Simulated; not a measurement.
# BH₆NSi: one molecule under many settings

How do the results and run time of BH₆NSi respond when the settings are drawn wide?

Program: an electronic-structure code, Gaussian basis. Level of theory: the settings change from run to run. These are calculated values, not measurements.

## Step 1: The molecule

The geometry comes from an earlier relaxation with PBE0-D4 in a triple-zeta def2 set; it is a stationary point, not always the lowest conformer.

SMILES `BN[SiH3]`, 9 atoms, charge 0, spin multiplicity 1.

Atoms are counted from 1 here; the program's logs count them from 0.

Bond lengths: B1–N2 1.399 Å, B1–H4 1.198 Å, B1–H5 1.198 Å, N2–Si3 1.745 Å, N2–H6 1.011 Å, Si3–H7 1.487 Å, Si3–H8 1.480 Å, Si3–H9 1.487 Å. Angles: N2–B1–H4 119.0°, N2–B1–H5 119.6°, H4–B1–H5 121.4°, B1–N2–Si3 126.7°, B1–N2–H6 116.6°, Si3–N2–H6 116.7°, N2–Si3–H7 110.4°, N2–Si3–H8 107.6°, N2–Si3–H9 110.4°, H7–Si3–H8 110.4°, H7–Si3–H9 107.7°, H8–Si3–H9 110.4°.

## Step 2: wB97/def2-TZVP

This run has unrestricted orbitals, atoms shaken by 0.15 Å, density fitting with cc-pVTZ-jkfit.

in.yaml

```yaml
crystal:
  periodic: [false, false, false]
  atoms:
    - {symbol: B, position_ang: [-0.747258, 0.758346, -0.916496]}
    - {symbol: N, position_ang: [-0.034991, 0.619201, 0.141305]}
    - {symbol: Si, position_ang: [0.403695, -0.992871, 0.931184]}
    - {symbol: H, position_ang: [-0.823399, -0.218594, -1.378841]}
    - {symbol: H, position_ang: [-1.017010, 1.646003, -1.527896]}
    - {symbol: H, position_ang: [0.540269, 1.455928, 0.264206]}
    - {symbol: H, position_ang: [1.946122, -1.205624, 0.812894]}
    - {symbol: H, position_ang: [-0.372519, -2.024597, -0.034112]}
    - {symbol: H, position_ang: [0.085355, -1.012362, 2.021562]}
basis:
  gaussian: {orbitals: def2-TZVP, fitting: {mean_field: cc-pVTZ-jkfit}}
magnetization: {spin_polarized: true, initial_magnetization: 0}
hamiltonian: {xc: {name: wB97}}
```

Launch:

```console
dft run in.yaml --threads 4 --pin off --events-out ev --progress --plain --max-ram 10444MiB
```

Log:

```text
Functional definition: wB97
  name "wB97"
  cite "Chai & Head-Gordon, J. Chem. Phys. 128, 084106 (2008) doi:10.1063/1.2834918"
  cite "Becke, J. Chem. Phys. 107, 8554 (1997) doi:10.1063/1.475007"
  parameter omega = 0.4/bohr
  parameter cx1 = 1.13116
  parameter cx2 = -2.74915
  parameter cx3 = 12.0900
  parameter cx4 = -5.71642
  parameter css1 = -2.55352
  parameter css2 = 11.8926
  parameter css3 = -26.9452
  parameter css4 = 17.0927
  parameter cos1 = 3.99051
  parameter cos2 = -17.0066
  parameter cos3 = 1.07292
  parameter cos4 = 8.88211
  # The coefficients of nought are those of the uniform gas.
  exchange = spin_sum(e_x_unif_sr(omega)*poly(b97_u_x, 1, cx1, cx2, cx3, cx4)) + exact_x_lr(omega)
  correlation = spin_sum(e_c_pw_same_spin*poly(b97_u_same, 1, css1, css2, css3, css4))
      + integral(e_c_pw_opposite_spin*poly(b97_u_opposite, 1, cos1, cos2, cos3, cos4))
459 factors; integrals over basis functions are off by at most 4.7e-1 eV
459 factors; integrals over basis functions are off by at most 6.9e-6 eV
mean field evaluation 1: about -10135.4897 eV, gradient 3.3e1 eV
mean field evaluation 2: about -10136.2659 eV, gradient 3.0e1 eV
mean field evaluation 4: about -10139.7551 eV, gradient 7.8e-1 eV
mean field evaluation 8: about -10139.7589 eV, gradient 9.0e-3 eV
mean field -10139.75894905 eV, -372.6292684023 hartree, gradient 5.2e-5 eV, S^2 0.000000; 0 other end points of the search recorded, 0 dependent functions left out
reference -10139.75893721 eV, -372.6292679669 hartree; 16, 16 occupied and 119, 119 virtual orbitals, 459 factors
Total energy: -10139.75893721 eV, -372.6292679669 hartree
```

Run time: 2.6 s. Hardware: 4 threads of Arm Neoverse V2, shared host; peak memory 0.33 GiB.

⟨S²⟩ 0.000.

## Step 3: BHLYP/cc-pVTZ

Options: atoms shaken by 0.08 Å, a grid of angular degree 47, the search for lower states set to off.

in.yaml

```yaml
crystal:
  periodic: [false, false, false]
  atoms:
    - {symbol: B, position_ang: [-0.794637, 0.856297, -1.001151]}
    - {symbol: N, position_ang: [0.042365, 0.544119, 0.047089]}
    - {symbol: Si, position_ang: [0.536520, -0.833734, 0.627894]}
    - {symbol: H, position_ang: [-1.219875, -0.235014, -1.470279]}
    - {symbol: H, position_ang: [-0.986380, 1.887860, -1.502326]}
    - {symbol: H, position_ang: [0.704091, 1.630142, 0.226658]}
    - {symbol: H, position_ang: [1.868245, -1.114435, 0.646158]}
    - {symbol: H, position_ang: [-0.093069, -1.835929, 0.128515]}
    - {symbol: H, position_ang: [0.304002, -0.834651, 2.290557]}
basis:
  gaussian: {orbitals: cc-pVTZ, final_grid: {core_spheres: 20, valence_spheres: 16, degree: 47}}
hamiltonian: {xc: {name: BHLYP}}
scf: {lower_state_search: off}
```

Launched as before.

Log (excerpt; [...] marks lines left out):

```text
Functional definition: BHLYP
  name "BHLYP"
  cite "Becke, J. Chem. Phys. 98, 1372 (1993) doi:10.1063/1.464304"
  cite "Becke, Phys. Rev. A 38, 3098 (1988) doi:10.1103/PhysRevA.38.3098"
  cite "Lee, Yang & Parr, Phys. Rev. B 37, 785 (1988) doi:10.1103/PhysRevB.37.785"
[...]
1118 factors; their error is unknown
[...]
mean field -10140.06924090 eV, -372.6406714174 hartree, gradient 2.3e-6 eV, S^2 0.000000; 0 other end points of the search recorded, 0 dependent functions left out
reference -10140.06942504 eV, -372.6406781842 hartree; 16, 16 occupied and 162, 162 virtual orbitals, 1118 factors
Total energy: -10140.06942504 eV, -372.6406781842 hartree
Checks for a lower state left out: stability, starts, cluster_reference, orbital_swaps, neighbouring_geometries, increment
```

Run time: 0.85 s. Hardware: 4 threads of Arm Neoverse V2, shared host; peak memory 0.26 GiB.

## Step 4: wB97X/6-31G*

Set apart from the defaults: charge +1, multiplicity 2.

in.yaml

```yaml
crystal:
  periodic: [false, false, false]
  atoms:
    - {symbol: B, position_ang: [-0.782651, 0.803200, -1.073310]}
    - {symbol: N, position_ang: [0.104439, 0.642294, -0.003963]}
    - {symbol: Si, position_ang: [0.541468, -0.858853, 0.771378]}
    - {symbol: H, position_ang: [-1.318575, -0.164283, -1.533241]}
    - {symbol: H, position_ang: [-0.990811, 1.899248, -1.509622]}
    - {symbol: H, position_ang: [0.536190, 1.482636, 0.356168]}
    - {symbol: H, position_ang: [2.006688, -1.088961, 0.666207]}
    - {symbol: H, position_ang: [-0.200496, -1.945119, 0.093341]}
    - {symbol: H, position_ang: [0.192148, -0.816362, 2.216042]}
basis:
  gaussian: {orbitals: "6-31G*"}
total_charge: 1
magnetization: {spin_polarized: true, initial_magnetization: 1}
hamiltonian: {xc: {name: wB97X}}
output: {forces: true}
```

Launched as before.

Log (excerpt; [...] marks lines left out):

```text
Functional definition: wB97X
  name "wB97X"
  cite "Chai & Head-Gordon, J. Chem. Phys. 128, 084106 (2008) doi:10.1063/1.2834918"
  cite "Becke, J. Chem. Phys. 107, 8554 (1997) doi:10.1063/1.475007"
[...]
  # The coefficients of nought are those of the uniform gas.
[...]
      + exact_x_lr(omega)
[...]
      + integral(e_c_pw_opposite_spin*poly(b97_u_opposite, 1, cos1, cos2, cos3, cos4))
634 factors; integrals over basis functions are off by at most 7.6e-4 eV
200 factors; integrals over basis functions are off by at most 4.6e-6 eV
[...]
mean field -10130.77646576 eV, -372.2991682297 hartree, gradient 1.4e-5 eV, S^2 0.758531; 2 other end points of the search recorded, 0 dependent functions left out
[...]
reference -10130.77644112 eV, -372.2991673244 hartree; 16, 15 occupied and 45, 46 virtual orbitals, 634 factors
Total energy: -10130.77644112 eV, -372.2991673244 hartree
Atom 0 at    -0.782651     0.803200    -1.073310 Å, force    -3.145812     0.620217    -3.802350 eV/Å
Atom 1 at     0.104439     0.642294    -0.003963 Å, force     2.363151     0.104085     2.754354 eV/Å
Atom 2 at     0.541468    -0.858853     0.771378 Å, force    -0.101021    -2.607295     0.343225 eV/Å
Atom 3 at    -1.318575    -0.164283    -1.533241 Å, force     0.185372     0.112607     0.198973 eV/Å
Atom 4 at    -0.990811     1.899248    -1.509622 Å, force     0.150193    -0.197484     0.210601 eV/Å
Atom 5 at     0.536190     1.482636     0.356168 Å, force     0.314450     0.657301     0.255130 eV/Å
Atom 6 at     2.006688    -1.088961     0.666207 Å, force     0.200368     0.482803    -0.055430 eV/Å
Atom 7 at    -0.200496    -1.945119     0.093341 Å, force     0.031970     0.315218    -0.018547 eV/Å
Atom 8 at     0.192148    -0.816362     2.216042 Å, force     0.001328     0.512548     0.114045 eV/Å
Dipole moment:     0.185589     0.303375     0.164453 e Å
```

It took 3.5 s on 4 threads of Arm Neoverse V2, shared host.

Largest force 4.974 eV/Å, ⟨S²⟩ 0.759.

## Step 5: r2SCAN50/x2c-TZVPPall

Options: density fitting with def2-universal-jkfit, D3(BJ) with three-body dispersion, relativity set to none.

Changes to in.yaml since step 4:

```diff
@@ -13,6 +13,3 @@
 basis:
-  gaussian: {orbitals: "6-31G*"}
-total_charge: 1
-magnetization: {spin_polarized: true, initial_magnetization: 1}
-hamiltonian: {xc: {name: wB97X}}
-output: {forces: true}
+  gaussian: {orbitals: x2c-TZVPPall, fitting: {mean_field: def2-universal-jkfit}}
+hamiltonian: {xc: {name: r2SCAN50}, dispersion: d3bjatm, pseudopotentials: {relativity: none}}
```

Same command.

Log (excerpt; [...] marks lines left out):

```text
Functional definition: r2SCAN50
  name "r2SCAN50"
  cite "Bursch, Neugebauer, Ehlert & Grimme, J. Chem. Phys. 156, 134105 (2022) doi:10.1063/5.0086040"
  cite "Furness, Kaplan, Ning, Perdew & Sun, J. Phys. Chem. Lett. 11, 8208 (2020) doi:10.1021/acs.jpclett.0c02405"
  cite "Furness, Kaplan, Ning, Perdew & Sun, J. Phys. Chem. Lett. 11, 9248 (2020) doi:10.1021/acs.jpclett.0c03077"
  parent r2scan
[...]
388 factors; integrals over basis functions are off by at most 1.1e0 eV
[...]
mean field -10139.01247307 eV, -372.6018359157 hartree, gradient 1.3e-5 eV, S^2 0.000000; 0 other end points of the search recorded, 0 dependent functions left out
reference -10139.01248114 eV, -372.6018362123 hartree; 16, 16 occupied and 172, 172 virtual orbitals, 388 factors
WARN: the results are in doubt because the basis set is contracted for relativity, which is off
Total energy: -10139.06486959 eV, -372.6037614523 hartree
In doubt: the basis set is contracted for relativity, which is off
```

It took 1.4 s on 4 threads of Arm Neoverse V2, shared host.

## Step 6: SPW92/def2-SVP

Set apart from the defaults: high accuracy.

Changes to in.yaml since step 5:

```diff
@@ -13,3 +13,5 @@
 basis:
-  gaussian: {orbitals: x2c-TZVPPall, fitting: {mean_field: def2-universal-jkfit}}
-hamiltonian: {xc: {name: r2SCAN50}, dispersion: d3bjatm, pseudopotentials: {relativity: none}}
+  gaussian: {orbitals: def2-SVP}
+hamiltonian: {xc: {name: SPW92}}
+accuracy: high
+output: {forces: true}
```

The command is unchanged.

Log (excerpt; [...] marks lines left out):

```text
Functional definition: SPW92
  name "SPW92"
  cite "Dirac, Proc. Camb. Phil. Soc. 26, 376 (1930) doi:10.1017/S0305004100016108"
  cite "Slater, Phys. Rev. 81, 385 (1951) doi:10.1103/PhysRev.81.385"
  cite "Perdew & Wang, Phys. Rev. B 45, 13244 (1992) doi:10.1103/PhysRevB.45.13244"
[...]
1784 factors; integrals over basis functions are off by at most 3.8e-9 eV
[...]
mean field -10085.33661553 eV, -370.6292845341 hartree, gradient 4.7e-9 eV, S^2 0.000000; 0 other end points of the search recorded, 0 dependent functions left out
[...]
reference -10085.33661884 eV, -370.6292846557 hartree; 16, 16 occupied and 60, 60 virtual orbitals, 1784 factors
Total energy: -10085.33661884 eV, -370.6292846557 hartree
Atom 0 at    -0.782651     0.803200    -1.073310 Å, force     0.344603    -0.068810     0.415090 eV/Å
Atom 1 at     0.104439     0.642294    -0.003963 Å, force    -0.431528    -0.319026    -0.449584 eV/Å
Atom 2 at     0.541468    -0.858853     0.771378 Å, force    -0.011354     0.015806    -0.016575 eV/Å
Atom 3 at    -1.318575    -0.164283    -1.533241 Å, force    -0.241830    -0.473151    -0.200828 eV/Å
Atom 4 at    -0.990811     1.899248    -1.509622 Å, force    -0.078614     0.503309    -0.179676 eV/Å
Atom 5 at     0.536190     1.482636     0.356168 Å, force     0.331894     0.648156     0.275688 eV/Å
Atom 6 at     2.006688    -1.088961     0.666207 Å, force     0.358249    -0.057750    -0.020136 eV/Å
Atom 7 at    -0.200496    -1.945119     0.093341 Å, force    -0.190921    -0.256317    -0.178136 eV/Å
Atom 8 at     0.192148    -0.816362     2.216042 Å, force    -0.080500     0.007783     0.354157 eV/Å
Dipole moment:     0.229032     0.057708     0.258921 e Å
```

Run time: 1 s. Hardware: 4 threads of Arm Neoverse V2, shared host.

Largest force 0.779 eV/Å, dipole 1.68 D.

(Continued in part 2 of 2.)
